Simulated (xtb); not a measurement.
xtb input (GFN2-xTB):

```bash
xtb mol.xyz --gfn 2 --ohess tight --chrg 0 --uhf 1
```
mol.xyz:
```
8

C      1.34347748     0.39379751     0.03189525
C      0.07686096     0.77115943     0.03361654
H      1.64158074    -0.64368829     0.02873003
H      2.17230375     1.11920587    -0.02066730
C     -1.08865940    -0.24731401     0.01193216
H     -0.71445873    -1.27656565     0.03259254
H     -1.73566715    -0.10269190     0.89894243
H     -1.68714394    -0.11159687    -0.89476752
```

Output:

```
-----------------------------------------------------------
     |                   =====================                   |
     |                           x T B                           |
     |                   =====================                   |
     |                         S. Grimme                         |
     |          Mulliken Center for Theoretical Chemistry        |
     |                    University of Bonn                     |
      -----------------------------------------------------------

   xtb is free software: you can redistribute it and/or modify it under
   the terms of the GNU Lesser General Public License as published by
   the Free Software Foundation, either version 3 of the License, or
   (at your option) any later version.

   xtb is distributed in the hope that it will be useful,
   but WITHOUT ANY WARRANTY; without even the implied warranty of
   MERCHANTABILITY or FITNESS FOR A PARTICULAR PURPOSE.  See the
   GNU Lesser General Public License for more details.

   Cite this work as:
   * C. Bannwarth, E. Caldeweyher, S. Ehlert, A. Hansen, P. Pracht,
     J. Seibert, S. Spicher, S. Grimme, WIREs Comput. Mol. Sci., 2020, 11,
     e01493. DOI: 10.1002/wcms.1493

   for GFN2-xTB:
   * C. Bannwarth, S. Ehlert and S. Grimme., J. Chem. Theory Comput., 2019,
     15, 1652-1671. DOI: 10.1021/acs.jctc.8b01176
   for GFN1-xTB:
   * S. Grimme, C. Bannwarth, P. Shushkov, J. Chem. Theory Comput., 2017,
     13, 1989-2009. DOI: 10.1021/acs.jctc.7b00118
   for GFN0-xTB:
   * P. Pracht, E. Caldeweyher, S. Ehlert, S. Grimme, ChemRxiv, 2019, preprint.
     DOI: 10.26434/chemrxiv.8326202.v1
   for GFN-FF:
   * S. Spicher and S. Grimme, Angew. Chem. Int. Ed., 2020, 59, 15665-15673.
     DOI: 10.1002/anie.202004239

   for ALPB and GBSA implicit solvation:
   * S. Ehlert, M. Stahn, S. Spicher, S. Grimme, J. Chem. Theory Comput.,
     2021, 17, 4250-4261. DOI: 10.1021/acs.jctc.1c00471

   for ddCOSMO and CPCM-X implicit solvation:
   * M. Stahn, S. Ehlert, S. Grimme, J. Phys. Chem. A,
     2023, XX, XXXX-XXXX. DOI: 10.1021/acs.jpca.3c04382

   for DFT-D4:
   * E. Caldeweyher, C. Bannwarth and S. Grimme, J. Chem. Phys., 2017,
     147, 034112. DOI: 10.1063/1.4993215
   * E. Caldeweyher, S. Ehlert, A. Hansen, H. Neugebauer, S. Spicher,
     C. Bannwarth and S. Grimme, J. Chem. Phys., 2019, 150, 154122.
     DOI: 10.1063/1.5090222
   * E. Caldeweyher, J.-M. Mewes, S. Ehlert and S. Grimme, Phys. Chem. Chem. Phys.
     2020, 22, 8499-8512. DOI: 10.1039/D0CP00502A

   for sTDA-xTB:
   * S. Grimme and C. Bannwarth, J. Chem. Phys., 2016, 145, 054103.
     DOI: 10.1063/1.4959605

   in the mass-spec context:
   * V. Asgeirsson, C. Bauer and S. Grimme, Chem. Sci., 2017, 8, 4879.
[...]
   center of mass at/Å    :        0.1049765       0.1652024       0.0137664
  moments of inertia/u·Å² :        0.6454207E+01   0.5812236E+02   0.6142932E+02
rotational constants/cm⁻¹ :        0.2611883E+01   0.2900370E+00   0.2744232E+00

 * 6 selected distances

     #   Z          #   Z                                           value/Å
     1   6 C        2   6 C                                       1.2929403 (max)
     1   6 C        3   1 H                                       1.0940688
     1   6 C        4   1 H                                       1.0803782 (min)
     5   6 C        6   1 H                                       1.0977329
     5   6 C        7   1 H                                       1.0904517
     5   6 C        8   1 H                                       1.0904471

 * 2 distinct bonds (by element types)

   Z      Z             #   av. dist./Å        max./Å        min./Å
   1 H    6 C           5     1.0906158     1.0977329     1.0803782
   6 C    6 C           1     1.2929403     1.2929403     1.2929403

           -------------------------------------------------
          |               Frequency Printout                |
           -------------------------------------------------
 projected vibrational frequencies (cm⁻¹)
eigval :       -0.00    -0.00     0.00     0.00     0.00     0.00
eigval :      106.87   274.46   440.18   849.98   905.84   962.60
eigval :     1029.93  1082.62  1369.63  1385.05  1441.56  1454.02
eigval :     1813.17  2832.27  2873.84  2990.49  2998.96  3045.35
Molecule has the following symmetry elements: (sigma)
It seems to be the Cs point group
 reduced masses (amu)
   1: 10.33   2:  9.59   3:  8.30   4:  8.32   5:  7.99   6:  8.49   7:  3.46   8:  7.67
   9:  4.21  10:  3.64  11:  3.77  12:  7.53  13:  4.20  14:  7.13  15:  2.43  16:  2.66
  17:  1.54  18:  1.60  19: 11.80  20:  1.73  21:  1.71  22:  1.94  23:  1.43  24:  1.75
 IR intensities (km·mol⁻¹)
   1:  0.09   2:  0.78   3:  0.99   4:  0.39   5:  0.72   6:  0.71   7:  2.42   8:  7.18
   9:  0.56  10: 38.26  11:  0.01  12: 12.99  13:  3.61  14: 11.62  15:  1.86  16:  1.10
  17:  6.05  18:  7.86  19: 74.40  20: 26.19  21: 41.76  22: 25.14  23: 21.97  24: 18.29
 Raman intensities (Ä⁴*amu⁻¹)
   1:  0.00   2:  0.00   3:  0.00   4:  0.00   5:  0.00   6:  0.00   7:  0.00   8:  0.00
   9:  0.00  10:  0.00  11:  0.00  12:  0.00  13:  0.00  14:  0.00  15:  0.00  16:  0.00
  17:  0.00  18:  0.00  19:  0.00  20:  0.00  21:  0.00  22:  0.00  23:  0.00  24:  0.00
 output can be read by thermo (or use thermo option).
 writing <g98.out> molden fake output.
 recommended (thermochemical) frequency scaling factor: 1.0
           -------------------------------------------------
          |             Thermodynamic Functions             |
           -------------------------------------------------

cs  symmetry found (for desy threshold:  0.10E+00) used in thermo

          ...................................................
          :                      SETUP                      :
          :.................................................:
          :  # frequencies                          18      :
          :  # imaginary freq.                       0      :
          :  linear?                             false      :
          :  only rotor calc.                    false      :
          :  symmetry                               cs      :
          :  rotational number                       1      :
          :  scaling factor                  1.0000000      :
          :  rotor cutoff                   50.0000000 cm⁻¹ :
          :  imag. cutoff                  -20.0000000 cm⁻¹ :
          :.................................................:

    mode    ω/cm⁻¹     T·S(HO)/kcal·mol⁻¹    T·S(FR)/kcal·mol⁻¹   T·S(vib)
   ------------------------------------------------------------------------
       1    106.87    -0.99133 ( 95.43%)    -0.83041 (  4.57%)    -0.98398
       2    274.46    -0.46749 ( 99.89%)    -0.55168 (  0.11%)    -0.46758
   ------------------------------------------------------------------------

   temp. (K)  partition function   enthalpy   heat capacity  entropy
                                   cal/mol     cal/K/mol   cal/K/mol   J/K/mol
 298.15  VIB   4.06                 1064.794      7.561      6.332
         ROT  0.116E+05              888.752      2.981     21.579
         INT  0.471E+05             1953.546     10.542     27.911
         TR   0.255E+27             1481.254      4.968     37.049
         TOT                        3434.8000    15.5104    64.9595   271.7906

       T/K    H(0)-H(T)+PV         H(T)/Eh          T*S/Eh         G(T)/Eh
   ------------------------------------------------------------------------
    298.15    0.547370E-02    0.689362E-01    0.308644E-01    0.380719E-01
   ------------------------------------------------------------------------

         :::::::::::::::::::::::::::::::::::::::::::::::::::::
         ::                  THERMODYNAMIC                  ::
         :::::::::::::::::::::::::::::::::::::::::::::::::::::
         :: total free energy          -8.801667056509 Eh   ::
         ::.................................................::
         :: total energy               -8.839738919362 Eh   ::
         :: zero point energy           0.063462522007 Eh   ::
         :: G(RRHO) w/o ZPVE           -0.025390659154 Eh   ::
         :: G(RRHO) contrib.            0.038071862853 Eh   ::
         :::::::::::::::::::::::::::::::::::::::::::::::::::::

optimized geometry written to: xtbopt.xyz

           -------------------------------------------------
          | TOTAL ENERGY               -8.839738919362 Eh   |
Note: The following floating-point exceptions are signalling: IEEE_UNDERFLOW_FLAG IEEE_DENORMAL
normal termination of xtb
          | TOTAL ENTHALPY             -8.770802695214 Eh   |
          | TOTAL FREE ENERGY          -8.801667056509 Eh   |
          | GRADIENT NORM               0.000310833522 Eh/α |
          | HOMO-LUMO GAP               3.310014036925 eV   |
           -------------------------------------------------

------------------------------------------------------------------------
------------------------------------------------------------------------
 total:
 SCF:
 ANC optimizer:
 analytical hessian:
```
